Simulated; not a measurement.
# AlBH₂ (singlet): r2SCAN, PBE0 over a scan of the distance B1–H3, cc-pVDZ, part 2 of 3

Gaussian basis; cc-pVDZ, all electrons in the functionals. Earlier steps stand in the parts before.

## (10) r2SCAN, 2.688 Å

The input, in.yaml:

```yaml
crystal:
  periodic: [false, false, false]
  atoms:
    - {symbol: B, position_ang: [0.000000, -0.031270, 1.464043]}
    - {symbol: Al, position_ang: [0.000000, -0.031270, -0.776408]}
    - {symbol: H, position_ang: [0.000000, 2.208722, 2.949903]}
    - {symbol: H, position_ang: [0.000000, -1.036250, 2.130679]}
basis:
  gaussian: {orbitals: cc-pVDZ}
magnetization: {spin_polarized: true, initial_magnetization: 0}
hamiltonian: {xc: {name: r2SCAN}}
```

Command:

```sh
$ dft run in.yaml --threads 1 --pin off --events-out ev --progress --plain --max-ram 2393MiB
```

Standard output, cut to the lines that bear on the results:

```text
Functional definition: r2SCAN
  name "r2SCAN"
  cite "Furness, Kaplan, Ning, Perdew & Sun, J. Phys. Chem. Lett. 11, 8208 (2020) doi:10.1021/acs.jpclett.0c02405"
  cite "Furness, Kaplan, Ning, Perdew & Sun, J. Phys. Chem. Lett. 11, 9248 (2020) doi:10.1021/acs.jpclett.0c03077"
  parent r2scan
[...]
523 factors; their error is unknown
[...]
mean field -7297.88081308 eV, -268.1921731994 hartree, gradient 5.5e-6 eV, S^2 1.159155; 24 other end points of the search recorded, 0 dependent functions left out
reference -7297.88082665 eV, -268.1921736981 hartree; 10, 10 occupied and 32, 32 virtual orbitals, 523 factors
Total energy: -7297.88082665 eV, -268.1921736981 hartree
```

Wall time 31 s (1 thread of Arm Neoverse V1, shared host).

From the report: ⟨S²⟩ of the determinant 1.159 (pure singlet: 0.00). The determinant is far from a pure spin state, so its energy mixes those of several spin states (harmless only where they are near-degenerate, as at dissociation).

From 1.206 Å: +84.0 kcal/mol.

## (11) r2SCAN, 3.255 Å

The input, in.yaml:

```yaml
crystal:
  periodic: [false, false, false]
  atoms:
    - {symbol: B, position_ang: [0.000000, -0.043234, 1.456107]}
    - {symbol: Al, position_ang: [0.000000, -0.043234, -0.784344]}
    - {symbol: H, position_ang: [0.000000, 2.669257, 3.255390]}
    - {symbol: H, position_ang: [0.000000, -1.048214, 2.122743]}
basis:
  gaussian: {orbitals: cc-pVDZ}
magnetization: {spin_polarized: true, initial_magnetization: 0}
hamiltonian: {xc: {name: r2SCAN}}
output: {forces: true}
```

The command is unchanged.

Standard output:

```text
Functional definition: r2SCAN
  name "r2SCAN"
  cite "Furness, Kaplan, Ning, Perdew & Sun, J. Phys. Chem. Lett. 11, 8208 (2020) doi:10.1021/acs.jpclett.0c02405"
  cite "Furness, Kaplan, Ning, Perdew & Sun, J. Phys. Chem. Lett. 11, 9248 (2020) doi:10.1021/acs.jpclett.0c03077"
  parent r2scan
  parameter k0 = 0.174
  parameter k1 = 0.065
  parameter a1 = 4.9479
  exchange = r2scan_x(k0 = k0, k1 = k1, a1 = a1)
  correlation = r2scan_c
523 factors; their error is unknown
mean field evaluation 1: about -7291.6013 eV, gradient 1.6e1 eV
mean field evaluation 2: about -7270.5210 eV, gradient 3.3e1 eV
mean field evaluation 4: about -7291.3339 eV, gradient 1.5e1 eV
mean field evaluation 8: about -7296.7001 eV, gradient 6.8e-3 eV
mean field evaluation 16: about -7296.7026 eV, gradient 4.3e-1 eV
mean field evaluation 32: about -7297.5722 eV, gradient 1.1e-2 eV
mean field evaluation 64: about -7297.1228 eV, gradient 1.6e0 eV
mean field evaluation 96: about -7297.5190 eV, gradient 4.8e-4 eV
mean field evaluation 128: about -7297.5169 eV, gradient 2.1e-4 eV
mean field evaluation 160: about -7295.6826 eV, gradient 4.0e-1 eV
mean field evaluation 192: about -7297.5169 eV, gradient 2.1e-3 eV
mean field evaluation 224: about -7296.1117 eV, gradient 4.2e0 eV
mean field evaluation 256: about -7295.7874 eV, gradient 7.8e-1 eV
mean field evaluation 288: about -7297.2014 eV, gradient 2.1e0 eV
mean field -7297.57226110 eV, -268.1808341232 hartree, gradient 2.4e-7 eV, S^2 1.335707; 26 other end points of the search recorded, 0 dependent functions left out
the calculation of the forces begins
reference -7297.57227548 eV, -268.1808346518 hartree; 10, 10 occupied and 32, 32 virtual orbitals, 523 factors
WARN: the results are in doubt because the forces break the atoms' symmetry
Total energy: -7297.57227548 eV, -268.1808346518 hartree
Atom 0 at     0.000000    -0.043234     1.456107 Å, force     0.060971     0.105869    -0.887407 eV/Å
Atom 1 at     0.000000    -0.043234    -0.784344 Å, force    -0.018459     0.198124     0.593335 eV/Å
Atom 2 at     0.000000     2.669257     3.255390 Å, force    -0.011493    -0.251533    -0.171057 eV/Å
Atom 3 at     0.000000    -1.048214     2.122743 Å, force    -0.031019    -0.052460     0.465129 eV/Å
Dipole moment:     0.074680    -0.176874    -0.241063 e Å
In doubt: the forces break the atoms' symmetry
```

Run time: 34 s. Hardware: 1 thread of Arm Neoverse V1, shared host.

From the report: ⟨S²⟩ of the determinant 1.336 (pure singlet: 0.00). The determinant is far from a pure spin state, so its energy mixes those of several spin states (harmless only where they are near-degenerate, as at dissociation). The program marks this result as in doubt; its last lines say why.

From 1.206 Å: +91.1 kcal/mol.

## (12) r2SCAN, 4.124 Å

The input, in.yaml:

```yaml
crystal:
  periodic: [false, false, false]
  atoms:
    - {symbol: B, position_ang: [0.000000, -0.061569, 1.443944]}
    - {symbol: Al, position_ang: [0.000000, -0.061569, -0.796507]}
    - {symbol: H, position_ang: [0.000000, 3.375085, 3.723589]}
    - {symbol: H, position_ang: [0.000000, -1.066549, 2.110580]}
basis:
  gaussian: {orbitals: cc-pVDZ}
magnetization: {spin_polarized: true, initial_magnetization: 0}
hamiltonian: {xc: {name: r2SCAN}}
```

Launched as before.

Standard output, cut to the lines that bear on the results:

```text
Functional definition: r2SCAN
  name "r2SCAN"
  cite "Furness, Kaplan, Ning, Perdew & Sun, J. Phys. Chem. Lett. 11, 8208 (2020) doi:10.1021/acs.jpclett.0c02405"
  cite "Furness, Kaplan, Ning, Perdew & Sun, J. Phys. Chem. Lett. 11, 9248 (2020) doi:10.1021/acs.jpclett.0c03077"
  parent r2scan
[...]
523 factors; their error is unknown
[...]
mean field -7297.45046812 eV, -268.1763583139 hartree, gradient 3.5e-6 eV, S^2 1.444914; 23 other end points of the search recorded, 0 dependent functions left out
reference -7297.45048347 eV, -268.1763588780 hartree; 10, 10 occupied and 32, 32 virtual orbitals, 523 factors
Total energy: -7297.45048347 eV, -268.1763588780 hartree
```

Wall time 37 s (1 thread of Arm Neoverse V1, shared host).

From the report: ⟨S²⟩ of the determinant 1.445 (pure singlet: 0.00). The determinant is far from a pure spin state, so its energy mixes those of several spin states (harmless only where they are near-degenerate, as at dissociation).

From 1.206 Å: +93.9 kcal/mol.

## (13) PBE0, 0.987 Å

The input, in.yaml:

```yaml
crystal:
  periodic: [false, false, false]
  atoms:
    - {symbol: B, position_ang: [0.000000, 0.004620, 1.487850]}
    - {symbol: Al, position_ang: [0.000000, 0.004620, -0.752601]}
    - {symbol: H, position_ang: [0.000000, 0.827118, 2.033439]}
    - {symbol: H, position_ang: [0.000000, -1.000360, 2.154486]}
basis:
  gaussian: {orbitals: cc-pVDZ}
magnetization: {spin_polarized: true, initial_magnetization: 0}
hamiltonian: {xc: {name: PBE0}}
output: {forces: true, orbitals: {seedname: orbitals}}
```

Same command.

Standard output:

```text
Functional definition: PBE0
  name "PBE0"
  cite "Adamo & Barone, J. Chem. Phys. 110, 6158 (1999) doi:10.1063/1.478522"
  cite "Perdew, Burke & Ernzerhof, Phys. Rev. Lett. 77, 3865 (1996) doi:10.1103/PhysRevLett.77.3865"
  parent pbe
  parameter a = 0.25
  parameter kappa = 0.804
  parameter beta = 0.06672455060314922
  exchange = (1 - a)*pbe_x(kappa = kappa, mu = beta*pi^2/3) + a*exact_x
  correlation = pbe_c(beta = beta)
399 factors; integrals over basis functions are off by at most 1.1e-3 eV
mean field evaluation 1: about -7296.1046 eV, gradient 1.3e1 eV
mean field evaluation 2: about -7296.6626 eV, gradient 1.1e1 eV
mean field evaluation 4: about -7297.7209 eV, gradient 4.8e-1 eV
mean field evaluation 8: about -7297.7742 eV, gradient 2.0e-2 eV
mean field evaluation 16: about -7297.8115 eV, gradient 2.9e-1 eV
mean field evaluation 32: about -7297.7604 eV, gradient 9.3e-1 eV
mean field -7297.84796612 eV, -268.1909660959 hartree, gradient 1.1e-5 eV, S^2 0.499949; 6 other end points of the search recorded, 0 dependent functions left out
the calculation of the forces begins
reference -7297.84799044 eV, -268.1909669896 hartree; 10, 10 occupied and 32, 32 virtual orbitals, 399 factors
Total energy: -7297.84799044 eV, -268.1909669896 hartree
Atom 0 at     0.000000     0.004620     1.487850 Å, force    -0.000000    -7.649883    -5.254232 eV/Å
Atom 1 at     0.000000     0.004620    -0.752601 Å, force     0.000000    -0.045259     0.347672 eV/Å
Atom 2 at     0.000000     0.827118     2.033439 Å, force     0.000000     8.070236     5.026258 eV/Å
Atom 3 at     0.000000    -1.000360     2.154486 Å, force     0.000000    -0.375093    -0.119699 eV/Å
Dipole moment:    -0.000000     0.041354    -0.004027 e Å
```

Wall time 3.2 s (1 thread of Arm Neoverse V1, shared host).

From the report: ⟨S²⟩ of the determinant 0.500 (pure singlet: 0.00).

## (14) PBE0, 1.107 Å

The input, in.yaml:

```yaml
crystal:
  periodic: [false, false, false]
  atoms:
    - {symbol: B, position_ang: [0.000000, 0.002088, 1.486171]}
    - {symbol: Al, position_ang: [0.000000, 0.002088, -0.754280]}
    - {symbol: H, position_ang: [0.000000, 0.924585, 2.098093]}
    - {symbol: H, position_ang: [0.000000, -1.002892, 2.152807]}
basis:
  gaussian: {orbitals: cc-pVDZ}
magnetization: {spin_polarized: true, initial_magnetization: 0}
hamiltonian: {xc: {name: PBE0}}
output: {forces: true, orbitals: {seedname: orbitals}}
```

The command is unchanged.

Standard output:

```text
Functional definition: PBE0
  name "PBE0"
  cite "Adamo & Barone, J. Chem. Phys. 110, 6158 (1999) doi:10.1063/1.478522"
  cite "Perdew, Burke & Ernzerhof, Phys. Rev. Lett. 77, 3865 (1996) doi:10.1103/PhysRevLett.77.3865"
  parent pbe
  parameter a = 0.25
  parameter kappa = 0.804
  parameter beta = 0.06672455060314922
  exchange = (1 - a)*pbe_x(kappa = kappa, mu = beta*pi^2/3) + a*exact_x
  correlation = pbe_c(beta = beta)
400 factors; integrals over basis functions are off by at most 8.9e-4 eV
mean field evaluation 1: about -7297.1069 eV, gradient 1.2e1 eV
mean field evaluation 2: about -7297.5839 eV, gradient 9.9e0 eV
mean field evaluation 4: about -7298.4621 eV, gradient 4.5e-1 eV
mean field evaluation 8: about -7298.5090 eV, gradient 1.9e-2 eV
mean field evaluation 16: about -7298.5450 eV, gradient 3.0e-1 eV
mean field evaluation 32: about -7298.4984 eV, gradient 8.2e-1 eV
mean field -7298.57858636 eV, -268.2178158944 hartree, gradient 1.0e-5 eV, S^2 0.487835; 8 other end points of the search recorded, 0 dependent functions left out
the calculation of the forces begins
reference -7298.57861046 eV, -268.2178167803 hartree; 10, 10 occupied and 32, 32 virtual orbitals, 400 factors
Total energy: -7298.57861046 eV, -268.2178167803 hartree
Atom 0 at     0.000000     0.002088     1.486171 Å, force    -0.000000    -2.479024    -1.907077 eV/Å
Atom 1 at     0.000000     0.002088    -0.754280 Å, force     0.000000    -0.022008     0.331064 eV/Å
Atom 2 at     0.000000     0.924585     2.098093 Å, force     0.000000     2.840423     1.631686 eV/Å
Atom 3 at     0.000000    -1.002892     2.152807 Å, force     0.000000    -0.339391    -0.055673 eV/Å
Dipole moment:    -0.000000     0.020450    -0.024125 e Å
```

Run time: 3.3 s. Hardware: 1 thread of Arm Neoverse V1, shared host.

From the report: ⟨S²⟩ of the determinant 0.488 (pure singlet: 0.00).

## (15) PBE0, 1.206 Å

The input, in.yaml:

```yaml
crystal:
  periodic: [false, false, false]
  atoms:
    - {symbol: B, position_ang: [0.000000, 0.000000, 1.484785]}
    - {symbol: Al, position_ang: [0.000000, 0.000000, -0.755666]}
    - {symbol: H, position_ang: [0.000000, 1.004980, 2.151421]}
    - {symbol: H, position_ang: [0.000000, -1.004980, 2.151421]}
basis:
  gaussian: {orbitals: cc-pVDZ}
magnetization: {spin_polarized: true, initial_magnetization: 0}
hamiltonian: {xc: {name: PBE0}}
output: {forces: true, orbitals: {seedname: orbitals}}
```

The command is unchanged.

Standard output:

```text
Functional definition: PBE0
  name "PBE0"
  cite "Adamo & Barone, J. Chem. Phys. 110, 6158 (1999) doi:10.1063/1.478522"
  cite "Perdew, Burke & Ernzerhof, Phys. Rev. Lett. 77, 3865 (1996) doi:10.1103/PhysRevLett.77.3865"
  parent pbe
  parameter a = 0.25
  parameter kappa = 0.804
  parameter beta = 0.06672455060314922
  exchange = (1 - a)*pbe_x(kappa = kappa, mu = beta*pi^2/3) + a*exact_x
  correlation = pbe_c(beta = beta)
401 factors; integrals over basis functions are off by at most 9.1e-4 eV
mean field evaluation 1: about -7297.4364 eV, gradient 1.1e1 eV
mean field evaluation 2: about -7297.8576 eV, gradient 9.3e0 eV
mean field evaluation 4: about -7298.6316 eV, gradient 4.5e-1 eV
mean field evaluation 8: about -7298.6751 eV, gradient 2.0e-2 eV
mean field evaluation 16: about -7298.7100 eV, gradient 3.0e-1 eV
mean field evaluation 32: about -7298.6751 eV, gradient 8.9e-3 eV
mean field -7298.74072651 eV, -268.2237744351 hartree, gradient 4.8e-5 eV, S^2 0.475938; 8 other end points of the search recorded, 0 dependent functions left out
the calculation of the forces begins
reference -7298.74075045 eV, -268.2237753147 hartree; 10, 10 occupied and 32, 32 virtual orbitals, 401 factors
Total energy: -7298.74075045 eV, -268.2237753147 hartree
Atom 0 at     0.000000     0.000000     1.484785 Å, force    -0.000000    -0.000000    -0.318905 eV/Å
Atom 1 at     0.000000     0.000000    -0.755666 Å, force     0.000000    -0.000000     0.319986 eV/Å
Atom 2 at     0.000000     1.004980     2.151421 Å, force     0.000000     0.299431    -0.000540 eV/Å
Atom 3 at     0.000000    -1.004980     2.151421 Å, force     0.000000    -0.299431    -0.000540 eV/Å
Dipole moment:     0.000000     0.000000    -0.044260 e Å
```

Run time: 3.2 s. Hardware: 1 thread of Arm Neoverse V1, shared host.

From the report: ⟨S²⟩ of the determinant 0.476 (pure singlet: 0.00).

The fields below are evaluated on a grid from the run's orbitals.

Frontier orbitals at PBE0/cc-pVDZ (alpha spin), with the share of their density that lies nearest to each atom:

```csv
orbital,energy (eV),lies on
HOMO-1,-9.32,"H3, H4 about 37 % each; B1 24 %"
HOMO,-5.50,Al2 61 %; B1 30 %
LUMO,-2.64,"Al2 46 %; B1 40 %; H3, H4 about 7 % each"
```

ELF in a plane through or near 4 of the atoms.

Ten even steps from ' ' (0.00) to '@' (1.00):
```
                                                        
                                                        
                                                        
        ..::....            ..==++++--..                
    ..--++**++--          ..==%%@@@@%%++                
  ::**%%@@@@%%**::..  ....--%%@@@@@@@@@@==              
..==%%@@@@@@@@##--::::::--==@@@@@@@@@@@@++..            
==##@@@@@@@@##--..::==##****@@@@@@@@@@@@==..            
**@@@@@@@@**..--==..--@@%%**==##@@@@%%**::              
**@@@@@@@@--::####==::@@@@==**==**##++--                
**@@@@@@@@--::**##==::@@@@==++==**##++--                
**@@@@@@@@**..::--..--@@%%**++##@@@@%%**::              
==##@@@@@@@@##--..::==##****@@@@@@@@@@@@==..            
..==%%@@@@@@@@##--::::----==@@@@@@@@@@@@++..            
  ::**%%@@@@%%**::..  ....--%%@@@@@@@@@@==              
    ..--++**++--          ..++%%@@@@%%++                
        ..::::..            ..==++++--..                
                                                        
                                                        
                                                        
```
The map spans 9.2 Å across and 7.2 Å up, centred on the molecule. Atoms in the plane (x, y in Å): B1 (0.2, 0.0), Al2 (-2.0, 0.0), H3 (0.9, 1.0), H4 (0.9, -1.0).

On the surface of density 0.002 e/bohr³ the electrostatic potential runs from -0.55 to 1.73 V.

The spin density lies nearest to Al2 53 % (both signs); B1 38 % (both signs).

## (16) PBE0, 1.350 Å

The input, in.yaml:

```yaml
crystal:
  periodic: [false, false, false]
  atoms:
    - {symbol: B, position_ang: [0.000000, -0.003039, 1.482770]}
    - {symbol: Al, position_ang: [0.000000, -0.003039, -0.757681]}
    - {symbol: H, position_ang: [0.000000, 1.121957, 2.229016]}
    - {symbol: H, position_ang: [0.000000, -1.008019, 2.149406]}
basis:
  gaussian: {orbitals: cc-pVDZ}
magnetization: {spin_polarized: true, initial_magnetization: 0}
hamiltonian: {xc: {name: PBE0}}
output: {orbitals: {seedname: orbitals}}
```

The command is unchanged.

Standard output, cut to the lines that bear on the results:

```text
Functional definition: PBE0
  name "PBE0"
  cite "Adamo & Barone, J. Chem. Phys. 110, 6158 (1999) doi:10.1063/1.478522"
  cite "Perdew, Burke & Ernzerhof, Phys. Rev. Lett. 77, 3865 (1996) doi:10.1103/PhysRevLett.77.3865"
  parent pbe
[...]
400 factors; integrals over basis functions are off by at most 1.1e-3 eV
[...]
mean field -7298.58142277 eV, -268.2179201307 hartree, gradient 2.5e-5 eV, S^2 0.456530; 7 other end points of the search recorded, 0 dependent functions left out
reference -7298.58144662 eV, -268.2179210070 hartree; 10, 10 occupied and 32, 32 virtual orbitals, 400 factors
Total energy: -7298.58144662 eV, -268.2179210070 hartree
```

Run time: 3 s. Hardware: 1 thread of Arm Neoverse V1, shared host.

From the report: ⟨S²⟩ of the determinant 0.457 (pure singlet: 0.00).

From 1.206 Å: +3.7 kcal/mol.

(Part 2 of 3 ends here.)
